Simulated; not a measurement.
**H2CO (formaldehyde) at 6 levels**

We compute a comparison of 6 runs (HF/3-21G, HF/6-31+G*, B3LYP/6-31G*, BLYP/6-31+G*, FIC-NEVPT4(SD)(6,6)/aug-cc-pVDZ) of H2CO (formaldehyde). 

Program for the calculation: unnamed code.

9 further runs of the same task are left out: 2 for a known fault of the program, 1 that didn't finish, 6 set aside as unsound or not needed.

**Experimental background.**

Formaldehyde is a planar molecule in its electronic ground state, X̃ ¹A₁. The ground-state rotational constants from earlier work, based on microwave frequencies and combination differences, are A″ = 281970.572 ± 0.024 MHz, B″ = 38836.0455 ± 0.0013 MHz and C″ = 34002.2034 ± 0.0012 MHz, as quoted in [1]. A fit to the Doppler-limited ultraviolet 2₀¹4₀³ band of the vapour at 293 K and 50 Pa gives 281970.85 ± 0.27, 38836.53 ± 0.27 and 34002.67 ± 0.16 MHz [1]. The two sets differ by less than 0.5 MHz, though for C″ this is about three times the fit uncertainty; the earlier set is the more precise. All these constants include zero-point motion. Those of the equilibrium structure are higher, by roughly 1 % for A and less for B and C.

The near-ultraviolet absorption leads to the Ã ¹A₂ state, which is pyramidal at equilibrium. Laser absorption at 293 K places the origin of the 2₀¹4₀³ band at 30340.08 cm⁻¹ and that of the 2₀²4₀¹ band at 919120592 ± 48 MHz, where the uncertainty is that of the fit only and the absolute accuracy is about 600 MHz [1]. Both upper levels carry quanta of C=O stretching and out-of-plane bending, so neither origin is a vertical or a 0–0 excitation energy. The upper-state constants A′, B′ and C′ are 246402.8 ± 4.0, 33158.0 ± 1.9 and 30268.8 ± 2.3 MHz for the level 2¹4³, and 259111.6 ± 4.3, 32952.3 ± 3.3 and 29764.4 ± 3.9 MHz for 2²4¹ [1]. Data at the high-wavenumber end were excluded from the 2₀¹4₀³ fit because line positions there were strongly perturbed [1].

Dual-comb spectroscopy of the vapour, at a resolution of 50 GHz, identified individual rovibronic transitions at 873.8, 874.6 and 875.4 THz (each ± 0.1 THz) in the 4₀³ band, and at 884.5 ± 0.2, 885.3 ± 0.2 and 886.2 ± 0.1 THz in the 2₀¹4₀¹ band [2]. These are not band maxima.

Photoionization of the gas, made by pyrolysis of paraformaldehyde, gives an appearance energy of 10.88 ± 0.04 eV for H₂CO⁺, from a linear extrapolation at threshold [3]. The source finds it in excellent agreement with the literature ionization energy [3].

The vibrational frequencies come from molecules in cold solids. In an argon matrix at 11 K, formaldehyde from irradiated methanol ice has its C=O stretch at 1742.1 cm⁻¹ and its CH₂ scissoring mode at 1499.1 cm⁻¹ [5]. Formaldehyde ice at 15 K absorbs near 1727 cm⁻¹ and at 1499 and 1253 cm⁻¹ [4]; the last band is probably the CH₂ rock. Formaldehyde formed from OCS and hydrogen atoms on amorphous water ice at 10 K has bands at 1720 and 1500 cm⁻¹ [6]. The C=O stretch is thus 15 to 22 cm⁻¹ lower in the ices than in argon, presumably through stronger intermolecular interactions, while the scissoring mode hardly moves. For the C=O stretch, the argon value is the closest of these to the free molecule. Harmonic frequencies for both modes lie higher than the observed fundamentals, by roughly 30 cm⁻¹, because of anharmonicity.

Sources

[1] "Spectroscopy of formaldehyde in the 30140-30790cm^-1 range" (2008, arXiv:0804.0207)
[2] "Broadband near-ultraviolet dual comb spectroscopy" (2023, arXiv:2312.07038)
[3] "Experimental Characterization of the Isomer-Selective Generation of the Astrochemically Relevant Hydroxymethylene Radical Cation (HCOH•+/DCOH•+)" (2024, doi:10.1021/acs.jpclett.4c02374)
[4] "H-atom addition and abstraction reactions in mixed CO, H2CO and CH3OH ices: an extended view on complex organic molecule formation" (2016, arXiv:1606.01049)
[5] "VIZSLA -- Versatile Ice Zigzag Sublimation Setup for Laboratory Astrochemistry" (2021, arXiv:2107.00445)
[6] "Successive H-atom addition to solid OCS on compact amorphous solid water" (2021, arXiv:2109.02296)

This is context; the session makes no direct comparison.

### 1 Starting point

The species is H2CO (4 atoms), meant as a singlet with charge 0. As SMILES, `C=O`. Geometry: relaxed at PBE0-D4/def2-TZVP.

Bond lengths: C1–O2 1.195 Å, C1–H3 1.109 Å, C1–H4 1.109 Å. Angles: O2–C1–H3 122.0°, O2–C1–H4 122.0°, H3–C1–H4 116.0°.

### 2 Energy and gradient at HF/3-21G (run 1)

in.yaml reads:

```yaml
crystal:
  periodic: [false, false, false]
  atoms:
    - {symbol: C, position_ang: [-0.002800, -0.002200, -0.003300]}
    - {symbol: O, position_ang: [0.692000, 0.544400, 0.801300]}
    - {symbol: H, position_ang: [-0.544800, 0.559700, -0.790500]}
    - {symbol: H, position_ang: [-0.144300, -1.101900, -0.007500]}
basis:
  gaussian:
    orbitals: 3-21G.json
hamiltonian:
  xc: hf
accuracy: high
output: {forces: true, orbitals: {seedname: orbitals}}
```

The basis set 3-21G is read from a file made from the Basis Set Exchange's data (not shown).

Started as:

```console
dft run in.yaml --threads 1 --pin off --max-ram 2610MiB --events-out events.jsonl --progress --plain --runs-dir runs
```

Log:

```text
Warning: RAYON_NUM_THREADS=1 ignored (pool sized by the plan → 1); use --threads N
Functional definition: HF
  name "HF"
  exchange = exact_x
  correlation = 0
432 factors; integrals over basis functions are off by at most 2.1e-9 eV
mean field evaluation 1: about -3078.8968 eV, gradient 3.0e1 eV
mean field evaluation 2: about -3078.8932 eV, gradient 3.0e1 eV
mean field evaluation 4: about -3080.8584 eV, gradient 2.2e0 eV
mean field evaluation 8: about -3080.8939 eV, gradient 7.3e-2 eV
mean field -3080.89392162 eV, -113.2207633145 hartree, gradient 7.4e-8 eV, S^2 0.000000; 0 other end points of the search recorded, 0 dependent functions left out
the calculation of the forces begins
reference -3080.89392162 eV, -113.2207633145 hartree; 8, 8 occupied and 14, 14 virtual orbitals, 432 factors
Total energy: -3080.89392162 eV, -113.2207633145 hartree
Atom 0 at    -0.002800    -0.002200    -0.003300 Å, force    -0.926028    -0.731045    -1.071216 eV/Å
Atom 1 at     0.692000     0.544400     0.801300 Å, force     0.586057     0.461302     0.678403 eV/Å
Atom 2 at    -0.544800     0.559700    -0.790500 Å, force     0.335505    -0.553319     0.520246 eV/Å
Atom 3 at    -0.144300    -1.101900    -0.007500 Å, force     0.004466     0.823062    -0.127433 eV/Å
Dipole moment:    -0.313899    -0.246917    -0.363501 e Å
```

Run time: 0.14 s. Hardware: 1 thread of Arm Neoverse V2, shared host.

### 3 Energy and forces at HF/6-31+G(d) (spherical functions) (run 2)

molecule.yaml reads:

```yaml
crystal:
  periodic: [false, false, false]
  atoms:
    - {symbol: C, position_ang: [-0.002800, -0.002200, -0.003300]}
    - {symbol: O, position_ang: [0.692000, 0.544400, 0.801300]}
    - {symbol: H, position_ang: [-0.544800, 0.559700, -0.790500]}
    - {symbol: H, position_ang: [-0.144300, -1.101900, -0.007500]}
basis:
  gaussian:
    orbitals: 6-31+G_st_-spherical.json
hamiltonian:
  xc: hf
accuracy: high
output:
  forces: true
  orbitals: {seedname: orbitals}
```

The basis set 6-31+G* is read from a file made from the Basis Set Exchange's data (not shown).

Started as:

```console
dft run molecule.yaml --threads 1 --pin off --max-ram 2610MiB --events-out events.jsonl --progress --plain --runs-dir runs
```

Log, shortened:

```text
Warning: RAYON_NUM_THREADS=1 ignored (pool sized by the plan → 1); use --threads N
[... 2 set-up lines as earlier in the session ...]
[...]
798 factors; integrals over basis functions are off by at most 2.6e-9 eV
[...]
mean field -3098.56267794 eV, -113.8700781330 hartree, gradient 3.0e-8 eV, S^2 0.000000; 0 other end points of the search recorded, 0 dependent functions left out
[...]
reference -3098.56267794 eV, -113.8700781330 hartree; 8, 8 occupied and 32, 32 virtual orbitals, 798 factors
Total energy: -3098.56267794 eV, -113.8700781330 hartree
Atom 0 at    -0.002800    -0.002200    -0.003300 Å, force     0.200016     0.154598     0.232791 eV/Å
Atom 1 at     0.692000     0.544400     0.801300 Å, force    -0.637757    -0.501455    -0.738803 eV/Å
Atom 2 at    -0.544800     0.559700    -0.790500 Å, force     0.331195    -0.294188     0.472865 eV/Å
Atom 3 at    -0.144300    -1.101900    -0.007500 Å, force     0.106547     0.641045     0.033147 eV/Å
Dipole moment:    -0.352729    -0.277468    -0.408467 e Å
```

Wall time 0.48 s (1 thread of Arm Neoverse V2, shared host).

### 4 Energy and forces at B3LYP/6-31G(d) (spherical functions) (run 3)

molecule.yaml reads:

```yaml
crystal:
  periodic: [false, false, false]
  atoms:
    - symbol: C
      position_ang: [-0.002800, -0.002200, -0.003300]
    - symbol: O
      position_ang: [0.692000, 0.544400, 0.801300]
    - symbol: H
      position_ang: [-0.544800, 0.559700, -0.790500]
    - symbol: H
      position_ang: [-0.144300, -1.101900, -0.007500]
basis:
  gaussian: {orbitals: 6-31G_st_-spherical.json}
output: {forces: true, orbitals: {seedname: orbitals}}
magnetization: {spin_polarized: false}
accuracy: high
hamiltonian: {xc: {name: B3LYP}}
```

The basis set 6-31G* is read from a file made from the Basis Set Exchange's data (not shown).

Started as:

```console
dft run molecule.yaml --threads 1 --pin off --max-ram 2610MiB --events-out events.jsonl --progress --plain --runs-dir runs
```

Log, shortened:

```text
Warning: RAYON_NUM_THREADS=1 ignored (pool sized by the plan → 1); use --threads N
Functional definition: B3LYP
  name "B3LYP"
[...]
664 factors; integrals over basis functions are off by at most 2.6e-9 eV
[...]
mean field -3115.64864961 eV, -114.4979760108 hartree, gradient 2.0e-8 eV, S^2 0.000000; 0 other end points of the search recorded, 0 dependent functions left out
[...]
reference -3115.64867250 eV, -114.4979768518 hartree; 8, 8 occupied and 24, 24 virtual orbitals, 664 factors
Total energy: -3115.64867250 eV, -114.4979768518 hartree
Atom 0 at    -0.002800    -0.002200    -0.003300 Å, force    -0.474551    -0.375962    -0.548555 eV/Å
Atom 1 at     0.692000     0.544400     0.801300 Å, force     0.615096     0.484170     0.712063 eV/Å
Atom 2 at    -0.544800     0.559700    -0.790500 Å, force    -0.077108    -0.027298    -0.094867 eV/Å
Atom 3 at    -0.144300    -1.101900    -0.007500 Å, force    -0.063436    -0.080909    -0.068640 eV/Å
Dipole moment:    -0.258523    -0.203351    -0.299376 e Å
```

Wall time 1.1 s (1 thread of Arm Neoverse V2, shared host).

Runs 4 to 5 aren't shown in full; the table further down has their settings and results.

### 5 The energy at FIC-NEVPT4(SD)(6,6)/aug-cc-pVDZ (sfX2C) (run 6)

in.yaml reads:

```yaml
basis:
  gaussian:
    orbitals: aug-cc-pVDZ
crystal:
  periodic: [false, false, false]
  atoms:
    - {symbol: C, position_ang: [-0.002800, -0.002200, -0.003300]}
    - {symbol: O, position_ang: [0.692000, 0.544400, 0.801300]}
    - {symbol: H, position_ang: [-0.544800, 0.559700, -0.790500]}
    - {symbol: H, position_ang: [-0.144300, -1.101900, -0.007500]}
hamiltonian:
  pseudopotentials: {relativity: scalar}
correlation:
  method: fic_nevpt4_sd
  active_space: {window: {electrons: 6, orbitals: 6}}
accuracy: high
```

Started as:

```console
dft run in.yaml --threads 1 --pin off --max-ram 2610MiB --events-out events.jsonl --progress --plain --runs-dir runs
```

Log:

```text
Warning: RAYON_NUM_THREADS=1 ignored (pool sized by the plan → 1); use --threads N
[... 4 set-up lines as earlier in the session ...]
1215 factors; integrals over basis functions are off by at most 3.0e-9 eV
mean field evaluation 1: about -3098.7090 eV, gradient 3.1e1 eV
mean field evaluation 2: about -3098.7101 eV, gradient 3.1e1 eV
mean field evaluation 4: about -3100.6743 eV, gradient 2.2e0 eV
mean field evaluation 8: about -3100.7000 eV, gradient 9.5e-4 eV
mean field -3100.69995856 eV, -113.9486217472 hartree, gradient 3.0e-8 eV, S^2 0.000000; 0 other end points of the search recorded, 0 dependent functions left out
reference -3100.69995856 eV, -113.9486217472 hartree; 8, 8 occupied and 56, 56 virtual orbitals, 1215 factors
state -3103.64821578 eV, -114.0569682016 hartree
state -3103.64821578 eV, -114.0569682016 hartree; corrected -3110.33612261 eV, -114.3027442445 hartree
Total energy: -3110.33612261 eV, -114.3027442445 hartree
Relativity: scalar
```

Run time: 4.2 s. Hardware: 1 thread of Arm Neoverse V2, shared host; peak memory 0.24 GiB.

### 6 Overview of the runs

```csv
run,level,Cartesian functions,task,energy (Eh),dipole moment (D),HOMO energy (eV),LUMO energy (eV),wall time
1,HF/3-21G,no,gradient,-113.220763,2.59,-11.68,4.10,0.14 s
2,HF/6-31+G* (spherical functions),no,gradient,-113.870078,2.91,-12.04,2.03,0.48 s
3,B3LYP/6-31G* (spherical functions),no,gradient,-114.497977,2.14,-7.27,-1.04,1.1 s
4,B3LYP/6-31G* (Cartesian functions),yes,gradient,-114.500232,2.14,-7.28,-1.05,1.1 s
5,BLYP/6-31+G* (spherical functions),no,gradient,-114.478904,2.31,-6.19,-2.43,1.6 s
6,"FIC-NEVPT4(SD)(6,6)/aug-cc-pVDZ (sfX2C)",no,energy,-114.302744,–,–,–,4.2 s
```

### 7 What came out

```
           quantity          value
run 6: total energy  -114.30274 Eh
```

In words: Over runs 1, 2, 3, 4, 5 the dipole moment (its size) runs from 2.14 D (B3LYP/6-31G*) to 2.91 D (HF/6-31+G*). The two ends differ in method and basis. Over runs 1, 2, 3, 4, 5 the HOMO–LUMO gap runs from 3.76 eV (BLYP/6-31+G*) to 15.78 eV (HF/3-21G). Totals of different functionals can't be ranked against each other. All runs together took 8.7 s, the longest 4.2 s.
